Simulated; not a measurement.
Species: SO2, charge 0, singlet. SO2 (sulfur dioxide, SMILES O=S=O).
B3LYP-D3(BJ)/def2-TZVP minimum from the program:
```xyz
3

S     -0.0171     0.0041     0.3653
O      0.0256     1.2345    -0.3789
O      0.0086    -1.2427    -0.3517
```

Total energies in hartree. Radicals and triplets start from unrestricted determinants; spin-orbit coupling is neglected. Correlated methods leave the cores frozen. No relativity. The restricted determinant of O2S (O=S=O, singlet) is unstable towards broken spin symmetry in at least one set run.

| species | HF/cc-pV(T+d)Z | CCSD(T)/cc-pV(T+d)Z | HF/cc-pV(Q+d)Z | CCSD(T)/cc-pV(Q+d)Z | CCSDT(Q)/cc-pV(T+d)Z |
|---|---|---|---|---|---|
| 1: SO2 (sulfur dioxide, SMILES O=S=O) | -547.30154 | -547.98671 | -547.31959 | -548.05551 | -547.98962 |
| 2: S (triplet) | -397.50938 | -397.65444 | -397.51264 | -397.66785 | -397.65537 |
| 3: O (triplet) | -74.81176 | -74.97396 | -74.81729 | -74.99357 | -74.97430 |

Problem. Work out the enthalpy of formation at 298 K (by atomisation, with harmonic B3LYP-D3(BJ) thermal terms and the atoms' measured values of the G2/97 table; no spin-orbit terms) in kcal/mol: take Hartree-Fock from cc-pV(Q+d)Z, extrapolate the CCSD(T) correlation energy as X^-3 (X = 3, 4), and add CCSDT(Q) - CCSD(T) in cc-pV(T+d)Z. The further terms named in the bracket sum to +0.29868 hartree. 1 hartree = 627.51 kcal/mol.

Solution. 
Species 1: correlation (64·(-0.73592) - 27·(-0.68517))/37 = -0.77295; step -0.00291; E1 = -547.31959 + (-0.77295) + (-0.00291) = -548.09545
Species 2: correlation (64·(-0.15521) - 27·(-0.14506))/37 = -0.16262; step -0.00093; E2 = -397.51264 + (-0.16262) + (-0.00093) = -397.67619
Species 3: correlation (64·(-0.17628) - 27·(-0.16220))/37 = -0.18655; step -0.00034; E3 = -74.81729 + (-0.18655) + (-0.00034) = -75.00418
+1·E1 -1·E2 -2·E3 +0.29868 = -0.11222 hartree = -70.4 kcal/mol. Measured: -71.0 kcal/mol, -297.1 kJ/mol (G2/97 table in ASE (Curtiss et al.)); atomic spin-orbit terms, which the calculations lack, would raise the computed values. The composite differs from it by +0.6 kcal/mol; core, relativistic and spin-orbit terms are not in it.
